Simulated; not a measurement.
# AlNH4 (triplet): CAM-B3LYP, wB97M-V, B2PLYP, RPA-PBE over vertical spin and charge gaps and displaced geometries, cc-pVDZ

How well do these functionals follow the top wave-function level for AlNH4 (triplet) over vertical spin and charge gaps and displaced geometries?

Computed with an electronic-structure code, Gaussian basis. Level: cc-pVDZ, all electrons in the functionals, frozen cores in the correlation of double hybrids and RPA.

The runs, in order: CAM-B3LYP, wB97M-V, B2PLYP, RPA-PBE, at charge 0, triplet; charge 0, singlet; charge 0, quintet; charge 1, doublet; charge 1, quartet; displaced geometry v1; displaced geometry v2 (not every functional at every point).

25 further runs of the same task are left out: 7 for a known fault of the program, 6 that didn't finish, 12 set aside as unsound or not needed. Runs told in other sessions of the task aren't counted.

**1. The system**

The geometry is a PBE0/def2-TZVP stationary point (not a proven minimum).

6 atoms, charge 0, spin multiplicity 3.

Atoms are counted from 1 here; the program's logs count them from 0.

Bond lengths: Al1–N2 1.903 Å, Al1–H3 1.762 Å, Al1–H4 1.762 Å, N2–H5 1.017 Å, N2–H6 1.017 Å. Angles: N2–Al1–H3 79.3°, N2–Al1–H4 79.3°, H3–Al1–H4 158.6°, Al1–N2–H5 125.6°, Al1–N2–H6 125.6°, H5–N2–H6 108.8°.

As a file:

```xyz
6
AlH4N
Al    0.0000    0.0000    0.7186
N     0.0000    0.0000   -1.1848
H     0.0000   -1.7312    0.3916
H     0.0000    1.7312    0.3916
H    -0.8263    0.0000   -1.7769
H     0.8263    0.0000   -1.7769
```

No dispersion term is added; wB97M-V holds VV10 nonlocal correlation.

The geometry shown and the zero of energy belong to the point charge 0, triplet. The yardstick, UCCSDT(Q), and other wave-function levels (R restricted, U unrestricted, valence and pair active spaces) come from earlier runs.

**2. CAM-B3LYP, charge 0, triplet**

Input file in.yaml:

```yaml
crystal:
  periodic: [false, false, false]
  atoms:
    - {symbol: Al, position_ang: [0.000000, 0.000000, 0.718558]}
    - {symbol: N, position_ang: [0.000000, 0.000000, -1.184814]}
    - {symbol: H, position_ang: [0.000000, -1.731178, 0.391627]}
    - {symbol: H, position_ang: [0.000000, 1.731178, 0.391627]}
    - {symbol: H, position_ang: [-0.826335, 0.000000, -1.776862]}
    - {symbol: H, position_ang: [0.826335, 0.000000, -1.776862]}
basis:
  gaussian: {orbitals: cc-pVDZ}
magnetization: {spin_polarized: true, initial_magnetization: 2}
hamiltonian: {xc: {name: CAM-B3LYP}}
```

Command:

```bash
$ dft run in.yaml --threads 1 --pin off --events-out ev --progress --plain --max-ram 2393MiB
```

Output (excerpt; [...] marks lines left out):

```text
Functional definition: CAM-B3LYP
  name "CAM-B3LYP"
  cite "Yanai, Tew & Handy, Chem. Phys. Lett. 393, 51 (2004) doi:10.1016/j.cplett.2004.06.011"
  cite "Iikura, Tsuneda, Yanai & Hirao, J. Chem. Phys. 115, 3540 (2001) doi:10.1063/1.1383587"
  cite "Becke, Phys. Rev. A 38, 3098 (1988) doi:10.1103/PhysRevA.38.3098"
  cite "Lee, Yang & Parr, Phys. Rev. B 37, 785 (1988) doi:10.1103/PhysRevB.37.785"
  cite "Vosko, Wilk & Nusair, Can. J. Phys. 58, 1200 (1980) doi:10.1139/p80-159"
[...]
  # Exact exchange under (alpha + beta erf(omega r))/r, Becke's under what is left of 1/r.
[...]
490 factors; integrals over basis functions are off by at most 1.1e-3 eV
189 factors; integrals over basis functions are off by at most 1.1e-5 eV
[...]
mean field -8147.19357932 eV, -299.4038416738 hartree, gradient 3.6e-5 eV, S^2 2.015920; 1 other end points of the search recorded, 0 dependent functions left out
reference -8147.19368511 eV, -299.4038455616 hartree; 13, 11 occupied and 39, 41 virtual orbitals, 490 factors
Total energy: -8147.19368511 eV, -299.4038455616 hartree
```

Wall time 2.5 s (1 thread of Arm Neoverse V1, shared host).

From the report: ⟨S²⟩ of the determinant 2.016 (pure triplet: 2.00).

**3. CAM-B3LYP, charge 0, singlet**

in.yaml, as its differences from that of step 2:

```diff
@@ -11,3 +11,3 @@
   gaussian: {orbitals: cc-pVDZ}
-magnetization: {spin_polarized: true, initial_magnetization: 2}
+magnetization: {spin_polarized: true, initial_magnetization: 0}
 hamiltonian: {xc: {name: CAM-B3LYP}}
```

The command is unchanged.

Output (excerpt; [...] marks lines left out):

```text
Functional definition: CAM-B3LYP
  name "CAM-B3LYP"
  cite "Yanai, Tew & Handy, Chem. Phys. Lett. 393, 51 (2004) doi:10.1016/j.cplett.2004.06.011"
  cite "Iikura, Tsuneda, Yanai & Hirao, J. Chem. Phys. 115, 3540 (2001) doi:10.1063/1.1383587"
  cite "Becke, Phys. Rev. A 38, 3098 (1988) doi:10.1103/PhysRevA.38.3098"
  cite "Lee, Yang & Parr, Phys. Rev. B 37, 785 (1988) doi:10.1103/PhysRevB.37.785"
[...]
490 factors; integrals over basis functions are off by at most 1.1e-3 eV
189 factors; integrals over basis functions are off by at most 1.1e-5 eV
[...]
mean field -8148.15064129 eV, -299.4390130527 hartree, gradient 5.2e-6 eV, S^2 0.000000; 3 other end points of the search recorded, 0 dependent functions left out
reference -8148.15075009 eV, -299.4390170510 hartree; 12, 12 occupied and 40, 40 virtual orbitals, 490 factors
Total energy: -8148.15075009 eV, -299.4390170510 hartree
```

Run time: 3.8 s. Hardware: 1 thread of Arm Neoverse V1, shared host.

From the report: ⟨S²⟩ of the determinant 0.000 (pure singlet: 0.00).

From charge 0, triplet: -0.957 eV.

**4. CAM-B3LYP, displaced geometry v1**

Input file in.yaml:

```yaml
crystal:
  periodic: [false, false, false]
  atoms:
    - {symbol: Al, position_ang: [0.003413, 0.004942, 0.726314]}
    - {symbol: N, position_ang: [0.002580, -0.011200, -1.188211]}
    - {symbol: H, position_ang: [0.050544, -1.683068, 0.345617]}
    - {symbol: H, position_ang: [-0.052233, 1.716474, 0.375420]}
    - {symbol: H, position_ang: [-0.920952, 0.001475, -1.844559]}
    - {symbol: H, position_ang: [0.795428, -0.011544, -1.807376]}
basis:
  gaussian: {orbitals: cc-pVDZ}
magnetization: {spin_polarized: true, initial_magnetization: 2}
hamiltonian: {xc: {name: CAM-B3LYP}}
```

The command is unchanged.

Output (excerpt; [...] marks lines left out):

```text
Functional definition: CAM-B3LYP
  name "CAM-B3LYP"
  cite "Yanai, Tew & Handy, Chem. Phys. Lett. 393, 51 (2004) doi:10.1016/j.cplett.2004.06.011"
  cite "Iikura, Tsuneda, Yanai & Hirao, J. Chem. Phys. 115, 3540 (2001) doi:10.1063/1.1383587"
  cite "Becke, Phys. Rev. A 38, 3098 (1988) doi:10.1103/PhysRevA.38.3098"
  cite "Lee, Yang & Parr, Phys. Rev. B 37, 785 (1988) doi:10.1103/PhysRevB.37.785"
[...]
489 factors; integrals over basis functions are off by at most 1.4e-3 eV
189 factors; integrals over basis functions are off by at most 1.2e-5 eV
[...]
mean field -8146.98919044 eV, -299.3963305211 hartree, gradient 3.8e-5 eV, S^2 2.015288; 2 other end points of the search recorded, 0 dependent functions left out
reference -8146.98929643 eV, -299.3963344161 hartree; 13, 11 occupied and 39, 41 virtual orbitals, 489 factors
Total energy: -8146.98929643 eV, -299.3963344161 hartree
```

It took 2.9 s on 1 thread of Arm Neoverse V1, shared host.

From the report: ⟨S²⟩ of the determinant 2.015 (pure triplet: 2.00).

From charge 0, triplet: +0.204 eV.

**5. wB97M-V, charge 0, triplet**

Input file in.yaml:

```yaml
crystal:
  periodic: [false, false, false]
  atoms:
    - {symbol: Al, position_ang: [0.000000, 0.000000, 0.718558]}
    - {symbol: N, position_ang: [0.000000, 0.000000, -1.184814]}
    - {symbol: H, position_ang: [0.000000, -1.731178, 0.391627]}
    - {symbol: H, position_ang: [0.000000, 1.731178, 0.391627]}
    - {symbol: H, position_ang: [-0.826335, 0.000000, -1.776862]}
    - {symbol: H, position_ang: [0.826335, 0.000000, -1.776862]}
basis:
  gaussian: {orbitals: cc-pVDZ}
magnetization: {spin_polarized: true, initial_magnetization: 2}
hamiltonian: {xc: {name: wB97M-V}}
output: {orbitals: {seedname: orbitals}}
```

Launched as before.

Output (excerpt; [...] marks lines left out):

```text
Functional definition: wB97M-V
  name "wB97M-V"
  cite "Mardirossian & Head-Gordon, J. Chem. Phys. 144, 214110 (2016) doi:10.1063/1.4952647"
  cite "Becke, J. Chem. Phys. 107, 8554 (1997) doi:10.1063/1.475007"
  cite "Vydrov & Van Voorhis, J. Chem. Phys. 133, 244103 (2010) doi:10.1063/1.3521275"
  # Of w^i u^j: cxij and so on, Table III.
[...]
  gx(w, u) = 1 - cx + cx01*u + cx10*w
[...]
490 factors; integrals over basis functions are off by at most 1.1e-3 eV
176 factors; integrals over basis functions are off by at most 9.8e-6 eV
[...]
mean field -8146.34784651 eV, -299.3727615665 hartree, gradient 4.6e-5 eV, S^2 2.010338; 1 other end points of the search recorded, 0 dependent functions left out
reference -8146.34788864 eV, -299.3727631145 hartree; 13, 11 occupied and 39, 41 virtual orbitals, 490 factors
Total energy: -8146.34788864 eV, -299.3727631145 hartree
```

It took 10 s on 1 thread of Arm Neoverse V1, shared host.

From the report: ⟨S²⟩ of the determinant 2.010 (pure triplet: 2.00).

**6. wB97M-V, charge 0, singlet**

in.yaml, as its differences from that of step 5:

```diff
@@ -11,4 +11,4 @@
   gaussian: {orbitals: cc-pVDZ}
-magnetization: {spin_polarized: true, initial_magnetization: 2}
+magnetization: {spin_polarized: true, initial_magnetization: 0}
 hamiltonian: {xc: {name: wB97M-V}}
-output: {orbitals: {seedname: orbitals}}
+output: {forces: true, orbitals: {seedname: orbitals}}
```

Same command.

Output (excerpt; [...] marks lines left out):

```text
Functional definition: wB97M-V
  name "wB97M-V"
  cite "Mardirossian & Head-Gordon, J. Chem. Phys. 144, 214110 (2016) doi:10.1063/1.4952647"
  cite "Becke, J. Chem. Phys. 107, 8554 (1997) doi:10.1063/1.475007"
  cite "Vydrov & Van Voorhis, J. Chem. Phys. 133, 244103 (2010) doi:10.1063/1.3521275"
  # Of w^i u^j: cxij and so on, Table III.
[...]
  gx(w, u) = 1 - cx + cx01*u + cx10*w
[...]
Atom 2 at     0.000000    -1.731178     0.391627 Å, force     0.000000     1.075526     2.152820 eV/Å
Atom 3 at     0.000000     1.731178     0.391627 Å, force    -0.000000    -1.075526     2.152820 eV/Å
Atom 4 at    -0.826335     0.000000    -1.776862 Å, force     0.032128     0.000000    -0.087376 eV/Å
Atom 5 at     0.826335     0.000000    -1.776862 Å, force    -0.032128    -0.000000    -0.087376 eV/Å
Dipole moment:     0.000000    -0.000000     0.419432 e Å
```

It took 12 s on 1 thread of Arm Neoverse V1, shared host.

From the report: ⟨S²⟩ of the determinant 0.000 (pure singlet: 0.00).

From charge 0, triplet: -1.176 eV.

**7. wB97M-V, charge 0, quintet**

in.yaml, as its differences from that of step 6:

```diff
@@ -11,3 +11,3 @@
   gaussian: {orbitals: cc-pVDZ}
-magnetization: {spin_polarized: true, initial_magnetization: 0}
+magnetization: {spin_polarized: true, initial_magnetization: 4}
 hamiltonian: {xc: {name: wB97M-V}}
```

The command is unchanged.

Output:

```text
Functional definition: wB97M-V
  name "wB97M-V"
  cite "Mardirossian & Head-Gordon, J. Chem. Phys. 144, 214110 (2016) doi:10.1063/1.4952647"
  cite "Becke, J. Chem. Phys. 107, 8554 (1997) doi:10.1063/1.475007"
  cite "Vydrov & Van Voorhis, J. Chem. Phys. 133, 244103 (2010) doi:10.1063/1.3521275"
  # Of w^i u^j: cxij and so on, Table III.
  parameter omega = 0.3/bohr
  parameter cx = 0.15
  parameter cx01 = 1.007
  parameter cx10 = 0.259
  parameter css00 = 0.443
  parameter css04 = -1.437
  parameter css10 = -4.535
  parameter css20 = -3.390
  parameter css43 = 4.278
  parameter cos00 = 1.000
  parameter cos10 = 1.358
  parameter cos20 = 2.924
  parameter cos21 = -8.812
  parameter cos60 = -1.390
  parameter cos61 = 9.142
  parameter b = 6.0
  parameter c = 0.01
  gx(w, u) = 1 - cx + cx01*u + cx10*w
  gss(w, u) = css00 + css04*u^4 + css10*w + css20*w^2 + css43*w^4*u^3
  gos(w, u) = cos00 + cos10*w + (cos20 + cos21*u)*w^2 + (cos60 + cos61*u)*w^6
  exchange = spin_sum(e_x_unif_sr(omega)*gx(b97_w, b97_u_x)) + cx*exact_x_sr(omega) + exact_x_lr(omega)
  correlation = spin_sum(e_c_pw_mod_same_spin*gss(b97_w, b97_u_same))
      + integral(e_c_pw_mod_opposite_spin*gos(b97_w_opposite, b97_u_opposite)) + vv10(b, c)
490 factors; integrals over basis functions are off by at most 1.1e-3 eV
176 factors; integrals over basis functions are off by at most 9.8e-6 eV
mean field evaluation 1: about -8140.5914 eV, gradient 1.5e1 eV
mean field evaluation 2: about -8141.0520 eV, gradient 1.3e1 eV
mean field evaluation 4: about -8141.9416 eV, gradient 7.6e-1 eV
mean field evaluation 8: about -8142.0317 eV, gradient 2.8e-2 eV
mean field evaluation 16: about -8142.0317 eV, gradient 3.5e-4 eV
mean field -8142.03170572 eV, -299.2141463181 hartree, gradient 2.6e-6 eV, S^2 6.010805; 1 other end points of the search recorded, 0 dependent functions left out
the calculation of the forces begins
reference -8142.03174631 eV, -299.2141478097 hartree; 14, 10 occupied and 38, 42 virtual orbitals, 490 factors
Total energy: -8142.03174631 eV, -299.2141478097 hartree
Atom 0 at     0.000000     0.000000     0.718558 Å, force     0.000000     0.000000     1.194541 eV/Å
Atom 1 at     0.000000     0.000000    -1.184814 Å, force    -0.000000     0.000000     0.301223 eV/Å
Atom 2 at     0.000000    -1.731178     0.391627 Å, force     0.000000    -1.096578    -0.980422 eV/Å
Atom 3 at     0.000000     1.731178     0.391627 Å, force    -0.000000     1.096578    -0.980422 eV/Å
Atom 4 at    -0.826335     0.000000    -1.776862 Å, force    -0.347951    -0.000000     0.232540 eV/Å
Atom 5 at     0.826335     0.000000    -1.776862 Å, force     0.347951    -0.000000     0.232540 eV/Å
Dipole moment:     0.000000    -0.000000    -0.716188 e Å
```

Wall time 12 s (1 thread of Arm Neoverse V1, shared host).

From the report: ⟨S²⟩ of the determinant 6.011 (pure quintet: 6.00).

From charge 0, triplet: +4.316 eV.

**8. wB97M-V, charge 1, doublet**

in.yaml, as its differences from that of step 7:

```diff
@@ -11,4 +11,5 @@
   gaussian: {orbitals: cc-pVDZ}
-magnetization: {spin_polarized: true, initial_magnetization: 4}
+total_charge: 1
+magnetization: {spin_polarized: true, initial_magnetization: 1}
 hamiltonian: {xc: {name: wB97M-V}}
-output: {forces: true, orbitals: {seedname: orbitals}}
+output: {orbitals: {seedname: orbitals}}
```

Launched as before.

Output (excerpt; [...] marks lines left out):

```text
Functional definition: wB97M-V
  name "wB97M-V"
  cite "Mardirossian & Head-Gordon, J. Chem. Phys. 144, 214110 (2016) doi:10.1063/1.4952647"
  cite "Becke, J. Chem. Phys. 107, 8554 (1997) doi:10.1063/1.475007"
  cite "Vydrov & Van Voorhis, J. Chem. Phys. 133, 244103 (2010) doi:10.1063/1.3521275"
  # Of w^i u^j: cxij and so on, Table III.
[...]
  gx(w, u) = 1 - cx + cx01*u + cx10*w
[...]
490 factors; integrals over basis functions are off by at most 1.1e-3 eV
176 factors; integrals over basis functions are off by at most 9.8e-6 eV
[...]
mean field -8140.50714915 eV, -299.1581198974 hartree, gradient 8.1e-5 eV, S^2 0.757231; 0 other end points of the search recorded, 0 dependent functions left out
reference -8140.50719255 eV, -299.1581214922 hartree; 12, 11 occupied and 40, 41 virtual orbitals, 490 factors
Total energy: -8140.50719255 eV, -299.1581214922 hartree
```

It took 9.5 s on 1 thread of Arm Neoverse V1, shared host.

From the report: ⟨S²⟩ of the determinant 0.757 (pure doublet: 0.75).

From charge 0, triplet: +5.841 eV.

**9. wB97M-V, charge 1, quartet**

in.yaml, as its differences from that of step 8:

```diff
@@ -12,3 +12,3 @@
 total_charge: 1
-magnetization: {spin_polarized: true, initial_magnetization: 1}
+magnetization: {spin_polarized: true, initial_magnetization: 3}
 hamiltonian: {xc: {name: wB97M-V}}
```

Same command.

Output (excerpt; [...] marks lines left out):

```text
Functional definition: wB97M-V
  name "wB97M-V"
  cite "Mardirossian & Head-Gordon, J. Chem. Phys. 144, 214110 (2016) doi:10.1063/1.4952647"
  cite "Becke, J. Chem. Phys. 107, 8554 (1997) doi:10.1063/1.475007"
  cite "Vydrov & Van Voorhis, J. Chem. Phys. 133, 244103 (2010) doi:10.1063/1.3521275"
  # Of w^i u^j: cxij and so on, Table III.
[...]
  gx(w, u) = 1 - cx + cx01*u + cx10*w
[...]
490 factors; integrals over basis functions are off by at most 1.1e-3 eV
176 factors; integrals over basis functions are off by at most 9.8e-6 eV
[...]
mean field -8136.49798413 eV, -299.0107858005 hartree, gradient 3.6e-5 eV, S^2 3.765827; 1 other end points of the search recorded, 0 dependent functions left out
reference -8136.49802590 eV, -299.0107873352 hartree; 13, 10 occupied and 39, 42 virtual orbitals, 490 factors
Total energy: -8136.49802590 eV, -299.0107873352 hartree
```

Wall time 9.5 s (1 thread of Arm Neoverse V1, shared host).

From the report: ⟨S²⟩ of the determinant 3.766 (pure quartet: 3.75).

From charge 0, triplet: +9.850 eV.

(Part 1 of 3 ends here.)
